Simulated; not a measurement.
# AlPH (quartet): SPW92, PBE, r2SCAN, PBE0, B3LYP, wB97M-V, B2PLYP over vertical spin and charge gaps, cc-pVTZ, part 2 of 3

Gaussian basis; cc-pVTZ, all electrons in the functionals, frozen cores in the correlation of double hybrids and RPA. Earlier steps stand in the parts before.

## Step 18: PBE0, charge 1, quintet

File in.yaml:

```yaml
crystal:
  periodic: [false, false, false]
  atoms:
    - {symbol: Al, position_ang: [0.000000, 0.034843, 1.300562]}
    - {symbol: P, position_ang: [0.000000, -0.073644, -1.088657]}
    - {symbol: H, position_ang: [0.000000, 1.330368, -1.360548]}
basis:
  gaussian: {orbitals: cc-pVTZ}
total_charge: 1
magnetization: {spin_polarized: true, initial_magnetization: 4}
hamiltonian: {xc: {name: PBE0}}
output: {orbitals: {seedname: orbitals}}
```

Run with:

```sh
> dft run in.yaml --threads 1 --pin off --events-out ev --progress --plain --max-ram 2816MiB --backend cpu
```

Output, shortened:

```text
Functional definition: PBE0
  name "PBE0"
  cite "Adamo & Barone, J. Chem. Phys. 110, 6158 (1999) doi:10.1063/1.478522"
  cite "Perdew, Burke & Ernzerhof, Phys. Rev. Lett. 77, 3865 (1996) doi:10.1103/PhysRevLett.77.3865"
  parent pbe
[...]
629 factors; their error is unknown
[...]
mean field -15882.57002184 eV, -583.6736827099 hartree, gradient 1.0e-5 eV, S^2 6.003979; 1 other end points of the search recorded, 0 dependent functions left out
reference -15882.57004954 eV, -583.6736837278 hartree; 16, 12 occupied and 66, 70 virtual orbitals, 629 factors
Total energy: -15882.57004954 eV, -583.6736837278 hartree
```

Wall time 2.1 s (1 thread of AMD EPYC 7R13, shared host).

From the report: ⟨S²⟩ of the determinant 6.004 (pure quintet: 6.00).

From charge 0, quartet: +9.975 eV.

## Step 19: B3LYP, charge 0, quartet

Edit in.yaml of step 18 so:

```diff
@@ -8,5 +8,3 @@
   gaussian: {orbitals: cc-pVTZ}
-total_charge: 1
-magnetization: {spin_polarized: true, initial_magnetization: 4}
-hamiltonian: {xc: {name: PBE0}}
-output: {orbitals: {seedname: orbitals}}
+magnetization: {spin_polarized: true, initial_magnetization: 3}
+hamiltonian: {xc: {name: B3LYP}}
```

Same command.

Output, shortened:

```text
Functional definition: B3LYP
  name "B3LYP"
  cite "Stephens, Devlin, Chabalowski & Frisch, J. Phys. Chem. 98, 11623 (1994) doi:10.1021/j100096a001"
  cite "Becke, Phys. Rev. A 38, 3098 (1988) doi:10.1103/PhysRevA.38.3098"
  cite "Lee, Yang & Parr, Phys. Rev. B 37, 785 (1988) doi:10.1103/PhysRevB.37.785"
  cite "Vosko, Wilk & Nusair, Can. J. Phys. 58, 1200 (1980) doi:10.1139/p80-159"
[...]
613 factors; their error is unknown
[...]
mean field -15900.15561580 eV, -584.3199413682 hartree, gradient 1.2e-5 eV, S^2 3.757799; 4 other end points of the search recorded, 0 dependent functions left out
reference -15900.15581470 eV, -584.3199486775 hartree; 16, 13 occupied and 66, 69 virtual orbitals, 613 factors
Total energy: -15900.15581470 eV, -584.3199486775 hartree
```

Run time: 4.3 s. Hardware: 1 thread of AMD EPYC 7R13, shared host.

From the report: ⟨S²⟩ of the determinant 3.758 (pure quartet: 3.75).

## Step 20: B3LYP, charge 0, doublet

Edit in.yaml of step 19 so:

```diff
@@ -8,3 +8,3 @@
   gaussian: {orbitals: cc-pVTZ}
-magnetization: {spin_polarized: true, initial_magnetization: 3}
+magnetization: {spin_polarized: true, initial_magnetization: 1}
 hamiltonian: {xc: {name: B3LYP}}
```

Same command.

Output, shortened:

```text
Functional definition: B3LYP
  name "B3LYP"
  cite "Stephens, Devlin, Chabalowski & Frisch, J. Phys. Chem. 98, 11623 (1994) doi:10.1021/j100096a001"
  cite "Becke, Phys. Rev. A 38, 3098 (1988) doi:10.1103/PhysRevA.38.3098"
  cite "Lee, Yang & Parr, Phys. Rev. B 37, 785 (1988) doi:10.1103/PhysRevB.37.785"
  cite "Vosko, Wilk & Nusair, Can. J. Phys. 58, 1200 (1980) doi:10.1139/p80-159"
[...]
613 factors; their error is unknown
[...]
mean field -15901.95223250 eV, -584.3859658140 hartree, gradient 8.2e-6 eV, S^2 0.760958; 9 other end points of the search recorded, 0 dependent functions left out
reference -15901.95242825 eV, -584.3859730076 hartree; 15, 14 occupied and 67, 68 virtual orbitals, 613 factors
Total energy: -15901.95242825 eV, -584.3859730076 hartree
```

It took 12 s on 1 thread of AMD EPYC 7R13, shared host.

From the report: ⟨S²⟩ of the determinant 0.761 (pure doublet: 0.75).

From charge 0, quartet: -1.797 eV.

## Step 21: B3LYP, charge 0, sextet

Edit in.yaml of step 20 so:

```diff
@@ -8,3 +8,3 @@
   gaussian: {orbitals: cc-pVTZ}
-magnetization: {spin_polarized: true, initial_magnetization: 1}
+magnetization: {spin_polarized: true, initial_magnetization: 5}
 hamiltonian: {xc: {name: B3LYP}}
```

Same command.

Output, shortened:

```text
Functional definition: B3LYP
  name "B3LYP"
  cite "Stephens, Devlin, Chabalowski & Frisch, J. Phys. Chem. 98, 11623 (1994) doi:10.1021/j100096a001"
  cite "Becke, Phys. Rev. A 38, 3098 (1988) doi:10.1103/PhysRevA.38.3098"
  cite "Lee, Yang & Parr, Phys. Rev. B 37, 785 (1988) doi:10.1103/PhysRevB.37.785"
  cite "Vosko, Wilk & Nusair, Can. J. Phys. 58, 1200 (1980) doi:10.1139/p80-159"
[...]
613 factors; their error is unknown
[...]
mean field -15895.71221960 eV, -584.1566495695 hartree, gradient 7.0e-5 eV, S^2 8.753652; 0 other end points of the search recorded, 0 dependent functions left out
reference -15895.71241408 eV, -584.1566567164 hartree; 17, 12 occupied and 65, 70 virtual orbitals, 613 factors
Total energy: -15895.71241408 eV, -584.1566567164 hartree
```

Run time: 1.5 s. Hardware: 1 thread of AMD EPYC 7R13, shared host.

From the report: ⟨S²⟩ of the determinant 8.754 (pure sextet: 8.75).

From charge 0, quartet: +4.443 eV.

## Step 22: B3LYP, charge 1, triplet

Edit in.yaml of step 21 so:

```diff
@@ -8,3 +8,4 @@
   gaussian: {orbitals: cc-pVTZ}
-magnetization: {spin_polarized: true, initial_magnetization: 5}
+total_charge: 1
+magnetization: {spin_polarized: true, initial_magnetization: 2}
 hamiltonian: {xc: {name: B3LYP}}
```

Launched as before.

Output, shortened:

```text
Functional definition: B3LYP
  name "B3LYP"
  cite "Stephens, Devlin, Chabalowski & Frisch, J. Phys. Chem. 98, 11623 (1994) doi:10.1021/j100096a001"
  cite "Becke, Phys. Rev. A 38, 3098 (1988) doi:10.1103/PhysRevA.38.3098"
  cite "Lee, Yang & Parr, Phys. Rev. B 37, 785 (1988) doi:10.1103/PhysRevB.37.785"
  cite "Vosko, Wilk & Nusair, Can. J. Phys. 58, 1200 (1980) doi:10.1139/p80-159"
[...]
613 factors; their error is unknown
[...]
mean field -15894.32148893 eV, -584.1055411600 hartree, gradient 5.2e-5 eV, S^2 2.012294; 0 other end points of the search recorded, 0 dependent functions left out
reference -15894.32168591 eV, -584.1055483990 hartree; 15, 13 occupied and 67, 69 virtual orbitals, 613 factors
Total energy: -15894.32168591 eV, -584.1055483990 hartree
```

It took 1.7 s on 1 thread of AMD EPYC 7R13, shared host.

From the report: ⟨S²⟩ of the determinant 2.012 (pure triplet: 2.00).

From charge 0, quartet: +5.834 eV.

## Step 23: B3LYP, charge 1, quintet

Edit in.yaml of step 22 so:

```diff
@@ -9,3 +9,3 @@
 total_charge: 1
-magnetization: {spin_polarized: true, initial_magnetization: 2}
+magnetization: {spin_polarized: true, initial_magnetization: 4}
 hamiltonian: {xc: {name: B3LYP}}
```

The command is unchanged.

Output, shortened:

```text
Functional definition: B3LYP
  name "B3LYP"
  cite "Stephens, Devlin, Chabalowski & Frisch, J. Phys. Chem. 98, 11623 (1994) doi:10.1021/j100096a001"
  cite "Becke, Phys. Rev. A 38, 3098 (1988) doi:10.1103/PhysRevA.38.3098"
  cite "Lee, Yang & Parr, Phys. Rev. B 37, 785 (1988) doi:10.1103/PhysRevB.37.785"
  cite "Vosko, Wilk & Nusair, Can. J. Phys. 58, 1200 (1980) doi:10.1139/p80-159"
[...]
613 factors; their error is unknown
[...]
mean field -15890.01915728 eV, -583.9474333881 hartree, gradient 5.8e-6 eV, S^2 6.002884; 1 other end points of the search recorded, 0 dependent functions left out
reference -15890.01935367 eV, -583.9474406056 hartree; 16, 12 occupied and 66, 70 virtual orbitals, 613 factors
Total energy: -15890.01935367 eV, -583.9474406056 hartree
```

Wall time 2.3 s (1 thread of AMD EPYC 7R13, shared host).

From the report: ⟨S²⟩ of the determinant 6.003 (pure quintet: 6.00).

From charge 0, quartet: +10.136 eV.

## Step 24: wB97M-V, charge 0, quartet

Edit in.yaml of step 23 so:

```diff
@@ -8,4 +8,4 @@
   gaussian: {orbitals: cc-pVTZ}
-total_charge: 1
-magnetization: {spin_polarized: true, initial_magnetization: 4}
-hamiltonian: {xc: {name: B3LYP}}
+magnetization: {spin_polarized: true, initial_magnetization: 3}
+hamiltonian: {xc: {name: wB97M-V}}
+output: {forces: true, orbitals: {seedname: orbitals}}
```

The command is unchanged.

Output:

```text
Functional definition: wB97M-V
  name "wB97M-V"
  cite "Mardirossian & Head-Gordon, J. Chem. Phys. 144, 214110 (2016) doi:10.1063/1.4952647"
  cite "Becke, J. Chem. Phys. 107, 8554 (1997) doi:10.1063/1.475007"
  cite "Vydrov & Van Voorhis, J. Chem. Phys. 133, 244103 (2010) doi:10.1063/1.3521275"
  # Of w^i u^j: cxij and so on, Table III.
  parameter omega = 0.3/bohr
  parameter cx = 0.15
  parameter cx01 = 1.007
  parameter cx10 = 0.259
  parameter css00 = 0.443
  parameter css04 = -1.437
  parameter css10 = -4.535
  parameter css20 = -3.390
  parameter css43 = 4.278
  parameter cos00 = 1.000
  parameter cos10 = 1.358
  parameter cos20 = 2.924
  parameter cos21 = -8.812
  parameter cos60 = -1.390
  parameter cos61 = 9.142
  parameter b = 6.0
  parameter c = 0.01
  gx(w, u) = 1 - cx + cx01*u + cx10*w
  gss(w, u) = css00 + css04*u^4 + css10*w + css20*w^2 + css43*w^4*u^3
  gos(w, u) = cos00 + cos10*w + (cos20 + cos21*u)*w^2 + (cos60 + cos61*u)*w^6
  exchange = spin_sum(e_x_unif_sr(omega)*gx(b97_w, b97_u_x)) + cx*exact_x_sr(omega) + exact_x_lr(omega)
  correlation = spin_sum(e_c_pw_mod_same_spin*gss(b97_w, b97_u_same))
      + integral(e_c_pw_mod_opposite_spin*gos(b97_w_opposite, b97_u_opposite)) + vv10(b, c)
598 factors; their error is unknown
129 factors; integrals over basis functions are off by at most 6.8e-5 eV
mean field evaluation 1: about -15897.2271 eV, gradient 5.5e0 eV
mean field evaluation 2: about -15897.5894 eV, gradient 2.8e0 eV
mean field evaluation 4: about -15897.7134 eV, gradient 5.4e-1 eV
mean field evaluation 8: about -15897.7381 eV, gradient 5.5e-2 eV
mean field evaluation 16: about -15897.7915 eV, gradient 3.7e-4 eV
mean field -15897.79150365 eV, -584.2330618489 hartree, gradient 4.7e-6 eV, S^2 3.758025; 1 other end points of the search recorded, 0 dependent functions left out
the calculation of the forces begins
reference -15897.79153690 eV, -584.2330630708 hartree; 16, 13 occupied and 66, 69 virtual orbitals, 598 factors
Total energy: -15897.79153690 eV, -584.2330630708 hartree
Atom 0 at     0.000000     0.034843     1.300562 Å, force     0.000000     0.010253     0.127667 eV/Å
Atom 1 at     0.000000    -0.073644    -1.088657 Å, force     0.000000     0.057973    -0.148461 eV/Å
Atom 2 at     0.000000     1.330368    -1.360548 Å, force    -0.000000    -0.068226     0.020794 eV/Å
Dipole moment:     0.000000     0.093069    -0.002486 e Å
```

Run time: 14 s. Hardware: 1 thread of AMD EPYC 7R13, shared host; peak memory 0.33 GiB.

From the report: ⟨S²⟩ of the determinant 3.758 (pure quartet: 3.75).

## Step 25: wB97M-V, charge 0, doublet

Edit in.yaml of step 24 so:

```diff
@@ -8,4 +8,4 @@
   gaussian: {orbitals: cc-pVTZ}
-magnetization: {spin_polarized: true, initial_magnetization: 3}
+magnetization: {spin_polarized: true, initial_magnetization: 1}
 hamiltonian: {xc: {name: wB97M-V}}
-output: {forces: true, orbitals: {seedname: orbitals}}
+output: {orbitals: {seedname: orbitals}}
```

Launched as before.

Output, shortened:

```text
Functional definition: wB97M-V
  name "wB97M-V"
  cite "Mardirossian & Head-Gordon, J. Chem. Phys. 144, 214110 (2016) doi:10.1063/1.4952647"
  cite "Becke, J. Chem. Phys. 107, 8554 (1997) doi:10.1063/1.475007"
  cite "Vydrov & Van Voorhis, J. Chem. Phys. 133, 244103 (2010) doi:10.1063/1.3521275"
  # Of w^i u^j: cxij and so on, Table III.
[...]
  gx(w, u) = 1 - cx + cx01*u + cx10*w
[...]
      + integral(e_c_pw_mod_opposite_spin*gos(b97_w_opposite, b97_u_opposite)) + vv10(b, c)
598 factors; their error is unknown
129 factors; integrals over basis functions are off by at most 6.8e-5 eV
[...]
mean field -15899.80486200 eV, -584.3070514035 hartree, gradient 3.6e-6 eV, S^2 0.752560; 2 other end points of the search recorded, 0 dependent functions left out
reference -15899.80489606 eV, -584.3070526552 hartree; 15, 14 occupied and 67, 68 virtual orbitals, 598 factors
Total energy: -15899.80489606 eV, -584.3070526552 hartree
```

Wall time 22 s (1 thread of AMD EPYC 7R13, shared host); peak memory 0.33 GiB.

From the report: ⟨S²⟩ of the determinant 0.753 (pure doublet: 0.75).

From charge 0, quartet: -2.013 eV.

## Step 26: wB97M-V, charge 0, sextet

Edit in.yaml of step 25 so:

```diff
@@ -8,3 +8,3 @@
   gaussian: {orbitals: cc-pVTZ}
-magnetization: {spin_polarized: true, initial_magnetization: 1}
+magnetization: {spin_polarized: true, initial_magnetization: 5}
 hamiltonian: {xc: {name: wB97M-V}}
```

Same command.

Output, shortened:

```text
Functional definition: wB97M-V
  name "wB97M-V"
  cite "Mardirossian & Head-Gordon, J. Chem. Phys. 144, 214110 (2016) doi:10.1063/1.4952647"
  cite "Becke, J. Chem. Phys. 107, 8554 (1997) doi:10.1063/1.475007"
  cite "Vydrov & Van Voorhis, J. Chem. Phys. 133, 244103 (2010) doi:10.1063/1.3521275"
  # Of w^i u^j: cxij and so on, Table III.
[...]
  gx(w, u) = 1 - cx + cx01*u + cx10*w
[...]
      + integral(e_c_pw_mod_opposite_spin*gos(b97_w_opposite, b97_u_opposite)) + vv10(b, c)
598 factors; their error is unknown
129 factors; integrals over basis functions are off by at most 6.8e-5 eV
[...]
mean field -15893.30062106 eV, -584.0680249577 hartree, gradient 8.3e-5 eV, S^2 8.752156; 0 other end points of the search recorded, 0 dependent functions left out
reference -15893.30065398 eV, -584.0680261677 hartree; 17, 12 occupied and 65, 70 virtual orbitals, 598 factors
Total energy: -15893.30065398 eV, -584.0680261677 hartree
```

It took 6.5 s on 1 thread of AMD EPYC 7R13, shared host; peak memory 0.28 GiB.

From the report: ⟨S²⟩ of the determinant 8.752 (pure sextet: 8.75).

From charge 0, quartet: +4.491 eV.

## Step 27: wB97M-V, charge 1, triplet

Edit in.yaml of step 26 so:

```diff
@@ -8,4 +8,5 @@
   gaussian: {orbitals: cc-pVTZ}
-magnetization: {spin_polarized: true, initial_magnetization: 5}
+total_charge: 1
+magnetization: {spin_polarized: true, initial_magnetization: 2}
 hamiltonian: {xc: {name: wB97M-V}}
-output: {orbitals: {seedname: orbitals}}
+output: {forces: true, orbitals: {seedname: orbitals}}
```

Launched as before.

Output:

```text
Functional definition: wB97M-V
  name "wB97M-V"
  cite "Mardirossian & Head-Gordon, J. Chem. Phys. 144, 214110 (2016) doi:10.1063/1.4952647"
  cite "Becke, J. Chem. Phys. 107, 8554 (1997) doi:10.1063/1.475007"
  cite "Vydrov & Van Voorhis, J. Chem. Phys. 133, 244103 (2010) doi:10.1063/1.3521275"
  # Of w^i u^j: cxij and so on, Table III.
  parameter omega = 0.3/bohr
  parameter cx = 0.15
  parameter cx01 = 1.007
  parameter cx10 = 0.259
  parameter css00 = 0.443
  parameter css04 = -1.437
  parameter css10 = -4.535
  parameter css20 = -3.390
  parameter css43 = 4.278
  parameter cos00 = 1.000
  parameter cos10 = 1.358
  parameter cos20 = 2.924
  parameter cos21 = -8.812
  parameter cos60 = -1.390
  parameter cos61 = 9.142
  parameter b = 6.0
  parameter c = 0.01
  gx(w, u) = 1 - cx + cx01*u + cx10*w
  gss(w, u) = css00 + css04*u^4 + css10*w + css20*w^2 + css43*w^4*u^3
  gos(w, u) = cos00 + cos10*w + (cos20 + cos21*u)*w^2 + (cos60 + cos61*u)*w^6
  exchange = spin_sum(e_x_unif_sr(omega)*gx(b97_w, b97_u_x)) + cx*exact_x_sr(omega) + exact_x_lr(omega)
  correlation = spin_sum(e_c_pw_mod_same_spin*gss(b97_w, b97_u_same))
      + integral(e_c_pw_mod_opposite_spin*gos(b97_w_opposite, b97_u_opposite)) + vv10(b, c)
598 factors; their error is unknown
129 factors; integrals over basis functions are off by at most 6.8e-5 eV
mean field evaluation 1: about -15889.7767 eV, gradient 1.6e1 eV
mean field evaluation 2: about -15891.2985 eV, gradient 1.2e1 eV
mean field evaluation 4: about -15892.1410 eV, gradient 4.4e-1 eV
mean field evaluation 8: about -15892.2012 eV, gradient 1.4e-1 eV
mean field evaluation 16: about -15892.2017 eV, gradient 5.7e-4 eV
mean field -15892.20171171 eV, -584.0276407843 hartree, gradient 3.7e-5 eV, S^2 2.011835; 0 other end points of the search recorded, 0 dependent functions left out
the calculation of the forces begins
reference -15892.20174873 eV, -584.0276421445 hartree; 15, 13 occupied and 67, 69 virtual orbitals, 598 factors
Total energy: -15892.20174873 eV, -584.0276421445 hartree
Atom 0 at     0.000000     0.034843     1.300562 Å, force     0.000000     0.171252     0.525346 eV/Å
Atom 1 at     0.000000    -0.073644    -1.088657 Å, force     0.000000    -0.084649    -0.792947 eV/Å
Atom 2 at     0.000000     1.330368    -1.360548 Å, force    -0.000000    -0.086603     0.267601 eV/Å
Dipole moment:     0.000000     0.095147     0.635802 e Å
```

Wall time 7 s (1 thread of AMD EPYC 7R13, shared host); peak memory 0.28 GiB.

From the report: ⟨S²⟩ of the determinant 2.012 (pure triplet: 2.00).

From charge 0, quartet: +5.590 eV.

## Step 28: wB97M-V, charge 1, quintet

Edit in.yaml of step 27 so:

```diff
@@ -9,4 +9,4 @@
 total_charge: 1
-magnetization: {spin_polarized: true, initial_magnetization: 2}
+magnetization: {spin_polarized: true, initial_magnetization: 4}
 hamiltonian: {xc: {name: wB97M-V}}
-output: {forces: true, orbitals: {seedname: orbitals}}
+output: {orbitals: {seedname: orbitals}}
```

Launched as before.

Output, shortened:

```text
Functional definition: wB97M-V
  name "wB97M-V"
  cite "Mardirossian & Head-Gordon, J. Chem. Phys. 144, 214110 (2016) doi:10.1063/1.4952647"
  cite "Becke, J. Chem. Phys. 107, 8554 (1997) doi:10.1063/1.475007"
  cite "Vydrov & Van Voorhis, J. Chem. Phys. 133, 244103 (2010) doi:10.1063/1.3521275"
  # Of w^i u^j: cxij and so on, Table III.
[...]
  gx(w, u) = 1 - cx + cx01*u + cx10*w
[...]
      + integral(e_c_pw_mod_opposite_spin*gos(b97_w_opposite, b97_u_opposite)) + vv10(b, c)
598 factors; their error is unknown
129 factors; integrals over basis functions are off by at most 6.8e-5 eV
[...]
mean field -15887.72473249 eV, -583.8631148325 hartree, gradient 1.8e-5 eV, S^2 6.002075; 1 other end points of the search recorded, 0 dependent functions left out
reference -15887.72476784 eV, -583.8631161314 hartree; 16, 12 occupied and 66, 70 virtual orbitals, 598 factors
Total energy: -15887.72476784 eV, -583.8631161314 hartree
```

Wall time 14 s (1 thread of AMD EPYC 7R13, shared host); peak memory 0.33 GiB.

From the report: ⟨S²⟩ of the determinant 6.002 (pure quintet: 6.00).

From charge 0, quartet: +10.067 eV.

## Step 29: B2PLYP, charge 0, quartet

File in.yaml:

```yaml
crystal:
  periodic: [false, false, false]
  atoms:
    - {symbol: Al, position_ang: [0.000000, 0.034843, 1.300562]}
    - {symbol: P, position_ang: [0.000000, -0.073644, -1.088657]}
    - {symbol: H, position_ang: [0.000000, 1.330368, -1.360548]}
basis:
  gaussian: {orbitals: cc-pVTZ}
magnetization: {spin_polarized: true, initial_magnetization: 3}
hamiltonian: {xc: {name: B2PLYP}}
correlation: {electrons: outside_noble_gas}
```

Same command.

Output, shortened:

```text
Functional definition: B2PLYP
  name "B2PLYP"
  cite "Grimme, J. Chem. Phys. 124, 034108 (2006) doi:10.1063/1.2148954"
  cite "Becke, Phys. Rev. A 38, 3098 (1988) doi:10.1103/PhysRevA.38.3098"
  cite "Lee, Yang & Parr, Phys. Rev. B 37, 785 (1988) doi:10.1103/PhysRevB.37.785"
[...]
491 factors; integrals over basis functions are off by at most 1.1e-3 eV
[...]
mean field -15890.94836534 eV, -583.9815811546 hartree, gradient 7.1e-6 eV, S^2 3.767663; 2 other end points of the search recorded, 0 dependent functions left out
10 core orbitals not correlated: weight in the atoms' cores, before any rotation towards them, 1.000 or more for the frozen orbitals, at most 0.000 for the correlated occupied ones
reference -15890.94849137 eV, -583.9815857861 hartree; 6, 3 occupied and 66, 69 virtual orbitals, 491 factors
second order -5.65580043 eV of doubles, -0.00000000 eV of singles
Total energy: -15892.47555749 eV, -584.0377044309 hartree
```

Run time: 4.5 s. Hardware: 1 thread of AMD EPYC 7R13, shared host.

From the report: ⟨S²⟩ of the determinant 3.768 (pure quartet: 3.75).

## Step 30: B2PLYP, charge 0, doublet

Edit in.yaml of step 29 so:

```diff
@@ -8,3 +8,3 @@
   gaussian: {orbitals: cc-pVTZ}
-magnetization: {spin_polarized: true, initial_magnetization: 3}
+magnetization: {spin_polarized: true, initial_magnetization: 1}
 hamiltonian: {xc: {name: B2PLYP}}
```

The command is unchanged.

Output, shortened:

```text
Functional definition: B2PLYP
  name "B2PLYP"
  cite "Grimme, J. Chem. Phys. 124, 034108 (2006) doi:10.1063/1.2148954"
  cite "Becke, Phys. Rev. A 38, 3098 (1988) doi:10.1103/PhysRevA.38.3098"
  cite "Lee, Yang & Parr, Phys. Rev. B 37, 785 (1988) doi:10.1103/PhysRevB.37.785"
[...]
491 factors; integrals over basis functions are off by at most 1.1e-3 eV
[...]
mean field -15892.58553218 eV, -584.0417459264 hartree, gradient 1.9e-6 eV, S^2 0.757417; 9 other end points of the search recorded, 0 dependent functions left out
10 core orbitals not correlated: weight in the atoms' cores, before any rotation towards them, 1.000 or more for the frozen orbitals, at most 0.000 for the correlated occupied ones
reference -15892.58565670 eV, -584.0417505024 hartree; 5, 4 occupied and 67, 68 virtual orbitals, 491 factors
second order -6.23698230 eV of doubles, -0.00000000 eV of singles
Total energy: -15894.26964193 eV, -584.1036358178 hartree
```

Wall time 12 s (1 thread of AMD EPYC 7R13, shared host).

From the report: ⟨S²⟩ of the determinant 0.757 (pure doublet: 0.75).

From charge 0, quartet: -1.794 eV.

## Step 31: B2PLYP, charge 0, sextet

Edit in.yaml of step 30 so:

```diff
@@ -8,3 +8,3 @@
   gaussian: {orbitals: cc-pVTZ}
-magnetization: {spin_polarized: true, initial_magnetization: 1}
+magnetization: {spin_polarized: true, initial_magnetization: 5}
 hamiltonian: {xc: {name: B2PLYP}}
```

The command is unchanged.

Output, shortened:

```text
Functional definition: B2PLYP
  name "B2PLYP"
  cite "Grimme, J. Chem. Phys. 124, 034108 (2006) doi:10.1063/1.2148954"
  cite "Becke, Phys. Rev. A 38, 3098 (1988) doi:10.1103/PhysRevA.38.3098"
  cite "Lee, Yang & Parr, Phys. Rev. B 37, 785 (1988) doi:10.1103/PhysRevB.37.785"
[...]
492 factors; integrals over basis functions are off by at most 1.1e-3 eV
[...]
mean field -15886.93793968 eV, -583.8342007300 hartree, gradient 3.9e-6 eV, S^2 8.757158; 0 other end points of the search recorded, 0 dependent functions left out
10 core orbitals not correlated: weight in the atoms' cores, before any rotation towards them, 1.000 or more for the frozen orbitals, at most 0.000 for the correlated occupied ones
reference -15886.93806449 eV, -583.8342053164 hartree; 7, 2 occupied and 65, 70 virtual orbitals, 492 factors
second order -4.49328268 eV of doubles, -0.00000000 eV of singles
Total energy: -15888.15125081 eV, -583.8787890915 hartree
```

It took 2.8 s on 1 thread of AMD EPYC 7R13, shared host.

From the report: ⟨S²⟩ of the determinant 8.757 (pure sextet: 8.75).

From charge 0, quartet: +4.324 eV.

(Continued in part 3 of 3.)
